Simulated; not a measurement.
We consider rock-salt BaSe, described by PBE0-D3(BJ) (PAW).

Numerical settings: plane-wave cutoff 460 eV, 8×8×8 k mesh, Fermi–Dirac smearing 0.01 eV, scalar-relativistic PAW data made under PBE.

Properties against volume:

```
V (Å³/atom)  P (GPa)  direct gap at Γ (eV)  smallest gap on the k mesh (eV)
-----------  -------  --------------------  -------------------------------
33.297          2.43                 5.053                            3.322
34.173          1.14                 4.919                            3.376
35.276         -0.26                 4.761                            3.436
35.926         -0.97                 4.672                            3.468
36.802         -1.83                 4.557                            3.507
```

The fundamental gap (3.42 eV at the equilibrium volume, on the SCF mesh) lies elsewhere than Γ–Γ.

Measured, for comparison: band gap 3.42 eV (2 K, zero-point motion not removed, indirect Γ–X, single crystal, as cited; as tabulated in Sobolev et al. (2017), doi:10.1007/s10812-017-0427-1).

Spin–orbit coupling is not included.
